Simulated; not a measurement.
# PH (triplet): wave-function methods side by side at distance P1–H2 = 1.744 Å, aug-cc-pVDZ, part 2 of 2

Gaussian basis; aug-cc-pVDZ, core rule «outside noble gas», up to 5 orbitals frozen. Earlier steps stand in the parts before.

### Step 9. CASSCF and MRCISD+Q, 4 electrons in 4 orbitals

Contents of in.yaml:

```yaml
crystal:
  periodic: [false, false, false]
  atoms:
    - {symbol: P, position_ang: [0.000000, 0.000000, 0.000000]}
    - {symbol: H, position_ang: [0.000000, 0.000000, 1.744000]}
basis:
  gaussian: {orbitals: aug-cc-pVDZ}
magnetization: {spin_polarized: false, initial_magnetization: 2}
correlation: {method: fic_mrcisd_q, electrons: outside_noble_gas, active_space: {window: {electrons: 4, orbitals: 4}}}
```

The run is started by

```bash
dft run in.yaml --threads 1 --pin off --events-out ev --progress --plain --max-ram 2393MiB
```

What it wrote, shortened:

```text
Functional definition: HF
  name "HF"
  cite "Fock, Z. Phys. 61, 126 (1930) doi:10.1007/BF01340294"
  parent pbe
[...]
365 factors; integrals over basis functions are off by at most 1.4e-3 eV
[...]
mean field -9286.03430907 eV, -341.2554665582 hartree, gradient 1.6e-6 eV, S^2 2.000000; 0 other end points of the search recorded, 0 dependent functions left out
reference -9286.03430907 eV, -341.2554665582 hartree; 9, 7 occupied and 27, 29 virtual orbitals, 365 factors
state -9286.74758777 eV, -341.2816790668 hartree
contracted CI cycle   1: correlation 0.00000000 eV, 0.0000000000 hartree, residual 1.08e1 eV
contracted CI cycle   2: correlation -2.50340448 eV, -0.0919984177 hartree, residual 1.87e0 eV
contracted CI cycle   3: correlation -2.58129102 eV, -0.0948606953 hartree, residual 4.95e-1 eV
contracted CI cycle   4: correlation -2.58695010 eV, -0.0950686625 hartree, residual 1.61e-1 eV
contracted CI cycle   5: correlation -2.58751566 eV, -0.0950894465 hartree, residual 4.80e-2 eV
contracted CI cycle   6: correlation -2.58756776 eV, -0.0950913613 hartree, residual 1.59e-2 eV
contracted CI cycle   7: correlation -2.58757339 eV, -0.0950915683 hartree, residual 5.77e-3 eV
contracted CI cycle   8: correlation -2.58757414 eV, -0.0950915958 hartree, residual 1.89e-3 eV
contracted CI cycle   9: correlation -2.58757423 eV, -0.0950915990 hartree, residual 5.86e-4 eV
state -9286.74758777 eV, -341.2816790668 hartree; corrected -9289.50542656 eV, -341.3830277733 hartree
Total energy: -9289.50542656 eV, -341.3830277733 hartree
```

It took 1.6 s on 1 thread of Intel Xeon at 2.50GHz, shared host.

From the report: 10 determinants; active occupations 1.93, 1.00, 1.00, 0.07.

### Step 10. CASSCF and NEVPT2, 4 electrons in 4 orbitals

in.yaml, as its differences from that of step 9:

```diff
@@ -8,2 +8,2 @@
 magnetization: {spin_polarized: false, initial_magnetization: 2}
-correlation: {method: fic_mrcisd_q, electrons: outside_noble_gas, active_space: {window: {electrons: 4, orbitals: 4}}}
+correlation: {method: sc_nevpt2, electrons: outside_noble_gas, active_space: {window: {electrons: 4, orbitals: 4}}}
```

Launched as before.

What it wrote:

```text
Functional definition: HF
  name "HF"
  cite "Fock, Z. Phys. 61, 126 (1930) doi:10.1007/BF01340294"
  parent pbe
  exchange = exact_x
  correlation = 0
365 factors; integrals over basis functions are off by at most 1.4e-3 eV
mean field evaluation 1: about -9285.6928 eV, gradient 5.3e0 eV
mean field evaluation 2: about -9285.6927 eV, gradient 5.3e0 eV
mean field evaluation 4: about -9286.0307 eV, gradient 5.8e-1 eV
mean field evaluation 8: about -9286.0343 eV, gradient 7.3e-5 eV
mean field -9286.03430907 eV, -341.2554665582 hartree, gradient 1.6e-6 eV, S^2 2.000000; 0 other end points of the search recorded, 0 dependent functions left out
reference -9286.03430907 eV, -341.2554665582 hartree; 9, 7 occupied and 27, 29 virtual orbitals, 365 factors
state -9286.74758777 eV, -341.2816790668 hartree
state -9286.74758777 eV, -341.2816790668 hartree; corrected -9288.84416499 eV, -341.3587268586 hartree
Total energy: -9288.84416499 eV, -341.3587268586 hartree
```

Run time: 0.98 s. Hardware: 1 thread of Intel Xeon at 2.50GHz, shared host.

From the report: 10 determinants; active occupations 1.93, 1.00, 1.00, 0.07.

### Step 11. CASSCF and MRCISD+Q, 6 electrons in 5 orbitals

Contents of in.yaml:

```yaml
crystal:
  periodic: [false, false, false]
  atoms:
    - {symbol: P, position_ang: [0.000000, 0.000000, 0.000000]}
    - {symbol: H, position_ang: [0.000000, 0.000000, 1.744000]}
basis:
  gaussian: {orbitals: aug-cc-pVDZ}
magnetization: {spin_polarized: false, initial_magnetization: 2}
correlation: {method: fic_mrcisd_q, electrons: outside_noble_gas, active_space: {window: {electrons: 6, orbitals: 5}, shells: [{species: H, l: s, shell: 1}, {species: P, l: s, shell: 3}, {species: P, l: p, shell: 3}]}}
```

The command is unchanged.

What it wrote, shortened:

```text
Functional definition: HF
  name "HF"
  cite "Fock, Z. Phys. 61, 126 (1930) doi:10.1007/BF01340294"
  parent pbe
[...]
596 factors; integrals over basis functions are off by at most 2.3e-7 eV
[...]
mean field -9286.03431196 eV, -341.2554666645 hartree, gradient 1.6e-6 eV, S^2 2.000000; 0 other end points of the search recorded, 0 dependent functions left out
reference -9286.03431196 eV, -341.2554666645 hartree; 9, 7 occupied and 27, 29 virtual orbitals, 596 factors
state -9286.80908609 eV, -341.2839390886 hartree
contracted CI cycle   1: correlation 0.00000000 eV, 0.0000000000 hartree, residual 1.08e1 eV
contracted CI cycle   2: correlation -2.45442588 eV, -0.0901984875 hartree, residual 1.93e0 eV
contracted CI cycle   3: correlation -2.52961906 eV, -0.0929617856 hartree, residual 3.84e-1 eV
contracted CI cycle   4: correlation -2.53260038 eV, -0.0930713472 hartree, residual 9.68e-2 eV
contracted CI cycle   5: correlation -2.53278347 eV, -0.0930780758 hartree, residual 2.46e-2 eV
contracted CI cycle   6: correlation -2.53279493 eV, -0.0930784970 hartree, residual 5.43e-3 eV
contracted CI cycle   7: correlation -2.53279551 eV, -0.0930785180 hartree, residual 1.24e-3 eV
contracted CI cycle   8: correlation -2.53279554 eV, -0.0930785192 hartree, residual 2.96e-4 eV
state -9286.80908609 eV, -341.2839390886 hartree; corrected -9289.50120380 eV, -341.3828725896 hartree
Total energy: -9289.50120380 eV, -341.3828725896 hartree
Checks for a lower state left out: starts, orbital_swaps
```

Run time: 2.1 s. Hardware: 1 thread of Intel Xeon at 2.50GHz, shared host.

From the report: 24 determinants; active occupations 2.00, 1.93, 1.00, 1.00, 0.07.

### Step 12. CASSCF and NEVPT4(SD), 6 electrons in 5 orbitals

Contents of in.yaml:

```yaml
crystal:
  periodic: [false, false, false]
  atoms:
    - {symbol: P, position_ang: [0.000000, 0.000000, 0.000000]}
    - {symbol: H, position_ang: [0.000000, 0.000000, 1.744000]}
basis:
  gaussian: {orbitals: aug-cc-pVDZ}
magnetization: {spin_polarized: false, initial_magnetization: 2}
correlation: {method: fic_nevpt4_sd, electrons: outside_noble_gas, active_space: {window: {electrons: 6, orbitals: 5}, shells: [{species: H, l: s, shell: 1}, {species: P, l: s, shell: 3}, {species: P, l: p, shell: 3}]}}
```

Same command.

What it wrote:

```text
Functional definition: HF
  name "HF"
  cite "Fock, Z. Phys. 61, 126 (1930) doi:10.1007/BF01340294"
  parent pbe
  exchange = exact_x
  correlation = 0
596 factors; integrals over basis functions are off by at most 2.3e-7 eV
mean field evaluation 1: about -9285.6928 eV, gradient 5.3e0 eV
mean field evaluation 2: about -9285.6927 eV, gradient 5.3e0 eV
mean field evaluation 4: about -9286.0308 eV, gradient 5.8e-1 eV
mean field evaluation 8: about -9286.0343 eV, gradient 7.4e-5 eV
mean field -9286.03431196 eV, -341.2554666645 hartree, gradient 1.6e-6 eV, S^2 2.000000; 0 other end points of the search recorded, 0 dependent functions left out
reference -9286.03431196 eV, -341.2554666645 hartree; 9, 7 occupied and 27, 29 virtual orbitals, 596 factors
state -9286.80908609 eV, -341.2839390886 hartree
state -9286.80908609 eV, -341.2839390886 hartree; corrected -9289.43672026 eV, -341.3805028633 hartree
Total energy: -9289.43672026 eV, -341.3805028633 hartree
Checks for a lower state left out: starts, orbital_swaps
```

Wall time 2 s (1 thread of Intel Xeon at 2.50GHz, shared host).

From the report: 24 determinants; active occupations 2.00, 1.93, 1.00, 1.00, 0.07.

### Step 13. CASSCF and NEVPT2, 6 electrons in 5 orbitals

Contents of in.yaml:

```yaml
crystal:
  periodic: [false, false, false]
  atoms:
    - {symbol: P, position_ang: [0.000000, 0.000000, 0.000000]}
    - {symbol: H, position_ang: [0.000000, 0.000000, 1.744000]}
basis:
  gaussian: {orbitals: aug-cc-pVDZ}
magnetization: {spin_polarized: false, initial_magnetization: 2}
correlation: {method: sc_nevpt2, electrons: outside_noble_gas, active_space: {window: {electrons: 6, orbitals: 5}, shells: [{species: H, l: s, shell: 1}, {species: P, l: s, shell: 3}, {species: P, l: p, shell: 3}]}}
```

Same command.

What it wrote:

```text
Functional definition: HF
  name "HF"
  cite "Fock, Z. Phys. 61, 126 (1930) doi:10.1007/BF01340294"
  parent pbe
  exchange = exact_x
  correlation = 0
596 factors; integrals over basis functions are off by at most 2.3e-7 eV
mean field evaluation 1: about -9285.6928 eV, gradient 5.3e0 eV
mean field evaluation 2: about -9285.6927 eV, gradient 5.3e0 eV
mean field evaluation 4: about -9286.0308 eV, gradient 5.8e-1 eV
mean field evaluation 8: about -9286.0343 eV, gradient 7.4e-5 eV
mean field -9286.03431196 eV, -341.2554666645 hartree, gradient 1.6e-6 eV, S^2 2.000000; 0 other end points of the search recorded, 0 dependent functions left out
reference -9286.03431196 eV, -341.2554666645 hartree; 9, 7 occupied and 27, 29 virtual orbitals, 596 factors
state -9286.80908609 eV, -341.2839390886 hartree
state -9286.80908609 eV, -341.2839390886 hartree; corrected -9288.83241336 eV, -341.3582949942 hartree
Total energy: -9288.83241336 eV, -341.3582949942 hartree
Checks for a lower state left out: starts, orbital_swaps
```

It took 1.2 s on 1 thread of Intel Xeon at 2.50GHz, shared host.

From the report: 24 determinants; active occupations 2.00, 1.93, 1.00, 1.00, 0.07.

### Step 14. Full CI

Contents of in.yaml:

```yaml
crystal:
  periodic: [false, false, false]
  atoms:
    - {symbol: P, position_ang: [0.000000, 0.000000, 0.000000]}
    - {symbol: H, position_ang: [0.000000, 0.000000, 1.744000]}
basis:
  gaussian: {orbitals: aug-cc-pVDZ}
magnetization: {spin_polarized: false, initial_magnetization: 2}
correlation: {method: fci, electrons: outside_noble_gas}
```

The command is unchanged.

What it wrote:

```text
Functional definition: HF
  name "HF"
  cite "Fock, Z. Phys. 61, 126 (1930) doi:10.1007/BF01340294"
  parent pbe
  exchange = exact_x
  correlation = 0
596 factors; integrals over basis functions are off by at most 2.3e-7 eV
mean field evaluation 1: about -9285.6928 eV, gradient 5.3e0 eV
mean field evaluation 2: about -9285.6927 eV, gradient 5.3e0 eV
mean field evaluation 4: about -9286.0308 eV, gradient 5.8e-1 eV
mean field evaluation 8: about -9286.0343 eV, gradient 7.4e-5 eV
mean field -9286.03431196 eV, -341.2554666645 hartree, gradient 1.6e-6 eV, S^2 2.000000; 0 other end points of the search recorded, 0 dependent functions left out
mean field evaluation 16: about -9286.2102 eV, gradient 2.7e-1 eV
5 core orbitals not correlated: weight in the atoms' cores, before any rotation towards them, 1.000 or more for the frozen orbitals, at most 0.000 for the correlated occupied ones
reference -9286.03431196 eV, -341.2554666645 hartree; 4, 2 occupied and 27, 29 virtual orbitals, 596 factors
state -9289.47447224 eV, -341.3818902229 hartree
Total energy: -9289.47447224 eV, -341.3818902229 hartree
```

Wall time 1.8 min (1 thread of Intel Xeon at 2.50GHz, shared host); peak memory 0.58 GiB.

From the report: 5,037,396 determinants, symmetry A2.

### Step 15. How many determinants matter

Natural occupations of the FCI state about the gap (report; correlated orbitals 1 to 10): 1.946, 1.903, 0.988, 0.988, 0.076, 0.014, 0.014, 0.014, 0.014, 0.013. The count of effectively unpaired electrons, Σ n²(2 − n)², is 2.07; a single determinant of this spin has 2.

### Step 16. The ladder

The yardstick is full CI for this spin, exact in this basis with these frozen cores. Rows without a time come out of other runs: HF, MP2 and CCSD of CCSD(T), CCSDT of CCSDT(Q), CASSCF and MRCISD of the multireference runs. The times of RCCSD(T), UCCSD(T) include forces.

Differences are taken before rounding.

```csv
method,energy from the lowest RHF (meV),from FCI (meV),time
RHF,0.0,+3440.2,
UHF,-179.0,+3261.2,
RMP2,-2622.7,+817.5,
UMP2,-2614.2,+826.0,
CISD,-3214.6,+225.5,1.8 s
RCCSD,-3318.6,+121.6,
UCCSD,-3324.1,+116.0,
RCCSD(T),-3412.0,+28.1,3.2 s
UCCSD(T),-3412.7,+27.5,3.8 s
BCCD(T),-3412.3,+27.9,2.3 s
RCCSDT,-3435.4,+4.7,
UCCSDT,-3436.0,+4.1,
RCCSDT(Q),-3439.4,+0.8,9 s
UCCSDT(Q),-3439.7,+0.4,9.5 s
CASSCF pair,-713.3,+2726.9,
NEVPT2 pair,-2809.9,+630.3,0.98 s
MRCISD pair,-3300.9,+139.3,
MRCISD+Q pair,-3471.1,-31.0,1.6 s
CASSCF valence,-774.8,+2665.4,
NEVPT2 valence,-2798.1,+642.1,1.2 s
NEVPT4(SD) valence,-3402.4,+37.8,2 s
MRCISD valence,-3307.6,+132.6,
MRCISD+Q valence,-3466.9,-26.7,2.1 s
FCI,-3440.2,0,1.8 min
```

Among the levels timed on like hardware and quicker than the yardstick, those that no quicker one beats, quickest first: NEVPT2 pair (0.98 s, +630.3 meV); MRCISD+Q pair (1.6 s, -31.0 meV); MRCISD+Q valence (2.1 s, -26.7 meV); RCCSDT(Q) (9 s, +0.8 meV); UCCSDT(Q) (9.5 s, +0.4 meV).

### Step 17. Outcome

This closing draws on all 2 parts.

| quantity | value |
| --- | --- |
| FCI below the RHF energy | -3.4402 eV |
| RMP2 from FCI | +817.5 meV |
| UMP2 from FCI | +826.0 meV |
| RCCSD from FCI | +121.6 meV |
| RCCSD(T) from FCI | +28.1 meV |
| UCCSD(T) from FCI | +27.5 meV |
| RCCSDT(Q) from FCI | +0.8 meV |
| UCCSDT(Q) from FCI | +0.4 meV |
| NEVPT2 pair from FCI | +630.3 meV |
| MRCISD+Q pair from FCI | -31.0 meV |
| NEVPT2 valence from FCI | +642.1 meV |
| levels within 1 kcal/mol (43 meV) | RCCSD(T), UCCSD(T), BCCD(T), RCCSDT, UCCSDT, RCCSDT(Q), UCCSDT(Q), MRCISD+Q pair, NEVPT4(SD) valence, MRCISD+Q valence |
| T1 diagnostic | 0.026 |
| effectively unpaired electrons | 2.07 |

**Reading.** RCCSD(T) misses by +28.1 meV, 0.8 % of the correlation energy. MRCISD+Q pair, MRCISD+Q valence fall below full CI: the +Q correction isn't variational, and the cores differ from full CI's. One determinant dominates. Of the multireference levels listed MRCISD+Q valence comes nearest in total energy (-26.7 meV), which doesn't show that its space is the better one. These misses are within one basis, not against nature; the frozen cores of restricted and unrestricted runs differ, which can shift their rows.

For cost: UCCSDT(Q) gets within 0.4 meV in 9.5 s, where FCI took 1.8 min; the quickest level in the cost chart, NEVPT2 pair, takes 0.98 s and misses by 630.3 meV.
